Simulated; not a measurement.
**HSOF (singlet): PBE, r2SCAN, PBE0, B3LYP, r2SCANh, wB97M-V, B2PLYP, RKS PBE0, RPA-PBE over displaced geometries, cc-pVDZ**

Aim: run HSOF (singlet) with these functionals over displaced geometries, and hold them against the top wave-function level at the same points.

Computed with an electronic-structure code, Gaussian basis. Level: cc-pVDZ, all electrons in the functionals, frozen cores in the correlation of double hybrids and RPA.

Plan: PBE, r2SCAN, PBE0, B3LYP, r2SCANh, wB97M-V, B2PLYP, RKS PBE0, RPA-PBE, at charge 0, singlet; displaced geometry v1; displaced geometry v2 (not every functional at every point).

14 further runs of the same task are left out: 6 for a known fault of the program, 3 that didn't finish, 5 set aside as unsound or not needed. Runs told in other sessions of the task aren't counted.

## 1. The system

The geometry is a PBE0/def2-TZVP stationary point (not a proven minimum).

4 atoms, charge 0, spin multiplicity 1.

Atoms are counted from 1 here; the program's logs count them from 0.

Bond lengths: F1–O2 1.501 Å, O2–S3 1.584 Å, S3–H4 1.356 Å. Angles: F1–O2–S3 109.9°, O2–S3–H4 99.5°.

Geometry (Å):

```
F     0.0019    0.3231    1.4943
O    -0.0811   -0.6495    0.3537
S     0.0775    0.1178   -1.0231
H    -1.2147    0.4729   -1.2313
```

No dispersion term is added; wB97M-V holds VV10 nonlocal correlation. B3LYP takes the VWN-RPA correlation.

The geometry shown and the zero of energy belong to the point charge 0, singlet. The yardstick, UCCSD(T), and other wave-function levels (R restricted, U unrestricted, valence and pair active spaces) come from earlier runs.

## 2. PBE, charge 0, singlet

The input, in.yaml:

```yaml
crystal:
  periodic: [false, false, false]
  atoms:
    - {symbol: F, position_ang: [0.001948, 0.323099, 1.494280]}
    - {symbol: O, position_ang: [-0.081115, -0.649483, 0.353691]}
    - {symbol: S, position_ang: [0.077503, 0.117771, -1.023132]}
    - {symbol: H, position_ang: [-1.214710, 0.472871, -1.231275]}
basis:
  gaussian: {orbitals: cc-pVDZ}
magnetization: {spin_polarized: true, initial_magnetization: 0}
hamiltonian: {xc: {name: PBE}}
output: {orbitals: {seedname: orbitals}}
```

Started as:

```console
$ dft run in.yaml --threads 1 --pin off --events-out ev --progress --plain --max-ram 2393MiB
```

The log of the run, cut to the lines that bear on the results:

```text
Functional definition: PBE
  name "PBE"
  cite "Perdew, Burke & Ernzerhof, Phys. Rev. Lett. 77, 3865 (1996) doi:10.1103/PhysRevLett.77.3865"
  parent pbe
[...]
580 factors; their error is unknown
[...]
mean field -15602.61168689 eV, -573.3854036631 hartree, gradient 2.8e-5 eV, S^2 0.000000; 0 other end points of the search recorded, 0 dependent functions left out
reference -15602.61170425 eV, -573.3854043012 hartree; 17, 17 occupied and 34, 34 virtual orbitals, 580 factors
Total energy: -15602.61170425 eV, -573.3854043012 hartree
```

Wall time 1.2 s (1 thread of Intel Xeon at 2.80GHz, shared host).

From the report: ⟨S²⟩ of the determinant 0.000 (pure singlet: 0.00).

## 3. PBE, displaced geometry v1

The input, in.yaml:

```yaml
crystal:
  periodic: [false, false, false]
  atoms:
    - {symbol: F, position_ang: [-0.019233, 0.306850, 1.522583]}
    - {symbol: O, position_ang: [-0.103130, -0.681874, 0.370841]}
    - {symbol: S, position_ang: [0.103452, 0.144690, -1.048595]}
    - {symbol: H, position_ang: [-1.291537, 0.436975, -1.226936]}
basis:
  gaussian: {orbitals: cc-pVDZ}
magnetization: {spin_polarized: true, initial_magnetization: 0}
hamiltonian: {xc: {name: PBE}}
output: {orbitals: {seedname: orbitals}}
```

The command is unchanged.

The log of the run, cut to the lines that bear on the results:

```text
Functional definition: PBE
  name "PBE"
  cite "Perdew, Burke & Ernzerhof, Phys. Rev. Lett. 77, 3865 (1996) doi:10.1103/PhysRevLett.77.3865"
  parent pbe
[...]
580 factors; their error is unknown
[...]
mean field -15602.64661314 eV, -573.3866871792 hartree, gradient 3.4e-5 eV, S^2 0.000000; 0 other end points of the search recorded, 0 dependent functions left out
reference -15602.64663062 eV, -573.3866878217 hartree; 17, 17 occupied and 34, 34 virtual orbitals, 580 factors
Total energy: -15602.64663062 eV, -573.3866878217 hartree
```

Run time: 1.2 s. Hardware: 1 thread of Intel Xeon at 2.80GHz, shared host.

From the report: ⟨S²⟩ of the determinant 0.000 (pure singlet: 0.00).

From charge 0, singlet: -3.4 kJ/mol.

## 4. PBE, displaced geometry v2

The input, in.yaml:

```yaml
crystal:
  periodic: [false, false, false]
  atoms:
    - {symbol: F, position_ang: [0.082349, 0.333634, 1.489627]}
    - {symbol: O, position_ang: [-0.165588, -0.630574, 0.360632]}
    - {symbol: S, position_ang: [0.069650, 0.104256, -1.024372]}
    - {symbol: H, position_ang: [-1.139455, 0.404087, -1.214301]}
basis:
  gaussian: {orbitals: cc-pVDZ}
magnetization: {spin_polarized: true, initial_magnetization: 0}
hamiltonian: {xc: {name: PBE}}
output: {orbitals: {seedname: orbitals}}
```

Same command.

The log of the run, cut to the lines that bear on the results:

```text
Functional definition: PBE
  name "PBE"
  cite "Perdew, Burke & Ernzerhof, Phys. Rev. Lett. 77, 3865 (1996) doi:10.1103/PhysRevLett.77.3865"
  parent pbe
[...]
580 factors; their error is unknown
[...]
mean field -15602.36835209 eV, -573.3764612742 hartree, gradient 7.5e-5 eV, S^2 0.000000; 0 other end points of the search recorded, 0 dependent functions left out
reference -15602.36836974 eV, -573.3764619229 hartree; 17, 17 occupied and 34, 34 virtual orbitals, 580 factors
Total energy: -15602.36836974 eV, -573.3764619229 hartree
```

It took 1.3 s on 1 thread of Intel Xeon at 2.80GHz, shared host.

From the report: ⟨S²⟩ of the determinant 0.000 (pure singlet: 0.00).

From charge 0, singlet: +23.5 kJ/mol.

## 5. r2SCAN, charge 0, singlet

The input, in.yaml:

```yaml
crystal:
  periodic: [false, false, false]
  atoms:
    - {symbol: F, position_ang: [0.001948, 0.323099, 1.494280]}
    - {symbol: O, position_ang: [-0.081115, -0.649483, 0.353691]}
    - {symbol: S, position_ang: [0.077503, 0.117771, -1.023132]}
    - {symbol: H, position_ang: [-1.214710, 0.472871, -1.231275]}
basis:
  gaussian: {orbitals: cc-pVDZ}
magnetization: {spin_polarized: true, initial_magnetization: 0}
hamiltonian: {xc: {name: r2SCAN}}
```

Launched as before.

The log of the run, cut to the lines that bear on the results:

```text
Functional definition: r2SCAN
  name "r2SCAN"
  cite "Furness, Kaplan, Ning, Perdew & Sun, J. Phys. Chem. Lett. 11, 8208 (2020) doi:10.1021/acs.jpclett.0c02405"
  cite "Furness, Kaplan, Ning, Perdew & Sun, J. Phys. Chem. Lett. 11, 9248 (2020) doi:10.1021/acs.jpclett.0c03077"
  parent r2scan
[...]
580 factors; their error is unknown
[...]
mean field -15608.82546030 eV, -573.6137556240 hartree, gradient 4.6e-6 eV, S^2 0.000000; 0 other end points of the search recorded, 0 dependent functions left out
reference -15608.82546535 eV, -573.6137558097 hartree; 17, 17 occupied and 34, 34 virtual orbitals, 580 factors
Total energy: -15608.82546535 eV, -573.6137558097 hartree
```

It took 2.3 s on 1 thread of Intel Xeon at 2.80GHz, shared host.

From the report: ⟨S²⟩ of the determinant 0.000 (pure singlet: 0.00).

## 6. r2SCAN, displaced geometry v1

The input, in.yaml:

```yaml
crystal:
  periodic: [false, false, false]
  atoms:
    - {symbol: F, position_ang: [-0.019233, 0.306850, 1.522583]}
    - {symbol: O, position_ang: [-0.103130, -0.681874, 0.370841]}
    - {symbol: S, position_ang: [0.103452, 0.144690, -1.048595]}
    - {symbol: H, position_ang: [-1.291537, 0.436975, -1.226936]}
basis:
  gaussian: {orbitals: cc-pVDZ}
magnetization: {spin_polarized: true, initial_magnetization: 0}
hamiltonian: {xc: {name: r2SCAN}}
```

Launched as before.

The log of the run, cut to the lines that bear on the results:

```text
Functional definition: r2SCAN
  name "r2SCAN"
  cite "Furness, Kaplan, Ning, Perdew & Sun, J. Phys. Chem. Lett. 11, 8208 (2020) doi:10.1021/acs.jpclett.0c02405"
  cite "Furness, Kaplan, Ning, Perdew & Sun, J. Phys. Chem. Lett. 11, 9248 (2020) doi:10.1021/acs.jpclett.0c03077"
  parent r2scan
[...]
580 factors; their error is unknown
[...]
mean field -15608.80960488 eV, -573.6131729481 hartree, gradient 4.7e-5 eV, S^2 0.000000; 0 other end points of the search recorded, 0 dependent functions left out
reference -15608.80960997 eV, -573.6131731352 hartree; 17, 17 occupied and 34, 34 virtual orbitals, 580 factors
Total energy: -15608.80960997 eV, -573.6131731352 hartree
```

Run time: 2.6 s. Hardware: 1 thread of Intel Xeon at 2.80GHz, shared host.

From the report: ⟨S²⟩ of the determinant 0.000 (pure singlet: 0.00).

From charge 0, singlet: +1.5 kJ/mol.

## 7. r2SCAN, displaced geometry v2

The input, in.yaml:

```yaml
crystal:
  periodic: [false, false, false]
  atoms:
    - {symbol: F, position_ang: [0.082349, 0.333634, 1.489627]}
    - {symbol: O, position_ang: [-0.165588, -0.630574, 0.360632]}
    - {symbol: S, position_ang: [0.069650, 0.104256, -1.024372]}
    - {symbol: H, position_ang: [-1.139455, 0.404087, -1.214301]}
basis:
  gaussian: {orbitals: cc-pVDZ}
magnetization: {spin_polarized: true, initial_magnetization: 0}
hamiltonian: {xc: {name: r2SCAN}}
```

Same command.

The log of the run, cut to the lines that bear on the results:

```text
Functional definition: r2SCAN
  name "r2SCAN"
  cite "Furness, Kaplan, Ning, Perdew & Sun, J. Phys. Chem. Lett. 11, 8208 (2020) doi:10.1021/acs.jpclett.0c02405"
  cite "Furness, Kaplan, Ning, Perdew & Sun, J. Phys. Chem. Lett. 11, 9248 (2020) doi:10.1021/acs.jpclett.0c03077"
  parent r2scan
[...]
580 factors; their error is unknown
[...]
mean field -15608.61409597 eV, -573.6059881282 hartree, gradient 3.8e-5 eV, S^2 0.000000; 0 other end points of the search recorded, 0 dependent functions left out
reference -15608.61410084 eV, -573.6059883074 hartree; 17, 17 occupied and 34, 34 virtual orbitals, 580 factors
Total energy: -15608.61410084 eV, -573.6059883074 hartree
```

Wall time 2.6 s (1 thread of Intel Xeon at 2.80GHz, shared host).

From the report: ⟨S²⟩ of the determinant 0.000 (pure singlet: 0.00).

From charge 0, singlet: +20.4 kJ/mol.

## 8. PBE0, charge 0, singlet

The input, in.yaml:

```yaml
crystal:
  periodic: [false, false, false]
  atoms:
    - {symbol: F, position_ang: [0.001948, 0.323099, 1.494280]}
    - {symbol: O, position_ang: [-0.081115, -0.649483, 0.353691]}
    - {symbol: S, position_ang: [0.077503, 0.117771, -1.023132]}
    - {symbol: H, position_ang: [-1.214710, 0.472871, -1.231275]}
basis:
  gaussian: {orbitals: cc-pVDZ}
magnetization: {spin_polarized: true, initial_magnetization: 0}
hamiltonian: {xc: {name: PBE0}}
output: {orbitals: {seedname: orbitals}}
```

Launched as before.

The log of the run, cut to the lines that bear on the results:

```text
Functional definition: PBE0
  name "PBE0"
  cite "Adamo & Barone, J. Chem. Phys. 110, 6158 (1999) doi:10.1063/1.478522"
  cite "Perdew, Burke & Ernzerhof, Phys. Rev. Lett. 77, 3865 (1996) doi:10.1103/PhysRevLett.77.3865"
  parent pbe
[...]
496 factors; integrals over basis functions are off by at most 1.3e-3 eV
[...]
mean field -15602.98227089 eV, -573.3990223739 hartree, gradient 1.4e-5 eV, S^2 0.000000; 0 other end points of the search recorded, 0 dependent functions left out
reference -15602.98228416 eV, -573.3990228616 hartree; 17, 17 occupied and 34, 34 virtual orbitals, 496 factors
Total energy: -15602.98228416 eV, -573.3990228616 hartree
```

Run time: 1.8 s. Hardware: 1 thread of Intel Xeon at 2.80GHz, shared host.

From the report: ⟨S²⟩ of the determinant 0.000 (pure singlet: 0.00).

## 9. PBE0, displaced geometry v1

The input, in.yaml:

```yaml
crystal:
  periodic: [false, false, false]
  atoms:
    - {symbol: F, position_ang: [-0.019233, 0.306850, 1.522583]}
    - {symbol: O, position_ang: [-0.103130, -0.681874, 0.370841]}
    - {symbol: S, position_ang: [0.103452, 0.144690, -1.048595]}
    - {symbol: H, position_ang: [-1.291537, 0.436975, -1.226936]}
basis:
  gaussian: {orbitals: cc-pVDZ}
magnetization: {spin_polarized: true, initial_magnetization: 0}
hamiltonian: {xc: {name: PBE0}}
output: {orbitals: {seedname: orbitals}}
```

Launched as before.

The log of the run, cut to the lines that bear on the results:

```text
Functional definition: PBE0
  name "PBE0"
  cite "Adamo & Barone, J. Chem. Phys. 110, 6158 (1999) doi:10.1063/1.478522"
  cite "Perdew, Burke & Ernzerhof, Phys. Rev. Lett. 77, 3865 (1996) doi:10.1103/PhysRevLett.77.3865"
  parent pbe
[...]
495 factors; integrals over basis functions are off by at most 1.2e-3 eV
[...]
mean field -15602.93387374 eV, -573.3972438115 hartree, gradient 7.2e-5 eV, S^2 0.000000; 0 other end points of the search recorded, 0 dependent functions left out
reference -15602.93388704 eV, -573.3972443001 hartree; 17, 17 occupied and 34, 34 virtual orbitals, 495 factors
Total energy: -15602.93388704 eV, -573.3972443001 hartree
```

It took 1.8 s on 1 thread of Intel Xeon at 2.80GHz, shared host.

From the report: ⟨S²⟩ of the determinant 0.000 (pure singlet: 0.00).

From charge 0, singlet: +4.7 kJ/mol.

## 10. PBE0, displaced geometry v2

The input, in.yaml:

```yaml
crystal:
  periodic: [false, false, false]
  atoms:
    - {symbol: F, position_ang: [0.082349, 0.333634, 1.489627]}
    - {symbol: O, position_ang: [-0.165588, -0.630574, 0.360632]}
    - {symbol: S, position_ang: [0.069650, 0.104256, -1.024372]}
    - {symbol: H, position_ang: [-1.139455, 0.404087, -1.214301]}
basis:
  gaussian: {orbitals: cc-pVDZ}
magnetization: {spin_polarized: true, initial_magnetization: 0}
hamiltonian: {xc: {name: PBE0}}
output: {orbitals: {seedname: orbitals}}
```

Launched as before.

The log of the run, cut to the lines that bear on the results:

```text
Functional definition: PBE0
  name "PBE0"
  cite "Adamo & Barone, J. Chem. Phys. 110, 6158 (1999) doi:10.1063/1.478522"
  cite "Perdew, Burke & Ernzerhof, Phys. Rev. Lett. 77, 3865 (1996) doi:10.1103/PhysRevLett.77.3865"
  parent pbe
[...]
495 factors; integrals over basis functions are off by at most 1.2e-3 eV
[...]
mean field -15602.78155310 eV, -573.3916461312 hartree, gradient 1.4e-5 eV, S^2 0.000000; 0 other end points of the search recorded, 0 dependent functions left out
reference -15602.78156648 eV, -573.3916466228 hartree; 17, 17 occupied and 34, 34 virtual orbitals, 495 factors
Total energy: -15602.78156648 eV, -573.3916466228 hartree
```

Run time: 1.8 s. Hardware: 1 thread of Intel Xeon at 2.80GHz, shared host.

From the report: ⟨S²⟩ of the determinant 0.000 (pure singlet: 0.00).

From charge 0, singlet: +19.4 kJ/mol.

Orbitals, density, ELF and potential are computed afterwards from the orbital file.

Frontier orbitals at PBE0/cc-pVDZ (alpha spin), with the share of their density that lies nearest to each atom:

| orbital | energy (eV) | lies on |
| --- | --- | --- |
| HOMO | -8.33 | S3 67 %; F1 16 %; H4 9 % |
| LUMO | -2.23 | O2 43 %; F1 36 %; S3 17 % |

ELF in a plane through or near 2 of the atoms.

Values, 10 rows by 14 columns:
```
0.00 0.00 0.00 0.00 0.00 0.00 0.00 0.00 0.00 0.00 0.00 0.00 0.00 0.00
0.00 0.00 0.00 0.00 0.00 0.00 0.00 0.00 0.00 0.00 0.00 0.00 0.00 0.00
0.00 0.00 0.00 0.04 0.18 0.14 0.00 0.03 0.12 0.29 0.15 0.01 0.00 0.00
0.00 0.00 0.02 0.35 0.72 0.68 0.04 0.09 0.64 0.90 0.77 0.10 0.00 0.00
0.00 0.00 0.13 0.77 0.44 0.76 0.12 0.44 0.83 0.96 0.81 0.14 0.00 0.00
0.00 0.00 0.12 0.76 0.82 0.49 0.50 0.45 0.41 0.64 0.45 0.05 0.00 0.00
0.00 0.00 0.00 0.10 0.08 0.46 0.73 0.49 0.41 0.81 0.73 0.22 0.00 0.00
0.00 0.00 0.00 0.00 0.03 0.41 0.30 0.40 0.91 0.96 0.82 0.29 0.00 0.00
0.00 0.00 0.00 0.00 0.00 0.02 0.02 0.16 0.73 0.82 0.57 0.07 0.00 0.00
0.00 0.00 0.00 0.00 0.00 0.00 0.00 0.02 0.10 0.07 0.01 0.00 0.00 0.00
```
The map spans 8.4 Å across and 6.2 Å up, centred on the molecule. Atoms in the plane (x, y in Å): F1 (-1.6, 0.4), S3 (0.8, -0.4).

log10 of the density (e/Å³) in the same plane.

Ten even steps from '0' (-4.0) to '9' (1.8):
```
0000000000000000000000000000
0000000000000000000000000000
0000000000000000111000000000
0000011222211122222211000000
0000023344332223333322100000
0000234455443333444433210000
0001245666654444555443210000
0002356777755455566544310000
0002456899765566676654321000
0002456888766666776654321000
0002356777766677876654321000
0001345666667778986654321000
0000134455566667776654321000
0000022344555666666554321000
0000001234455556665544321000
0000000123344445555443210000
0000000012233344444433210000
0000000000011223333221100000
0000000000001122222211000000
0000000000000011111100000000
```
The map spans 8.4 Å across and 6.2 Å up, centred on the molecule. Atoms in the plane (x, y in Å): F1 (-1.6, 0.4), S3 (0.8, -0.4).

On the surface of density 0.002 e/bohr³ the electrostatic potential runs from -1.12 V near F1 to 2.21 V near H4.

(Continued in part 2 of 3.)
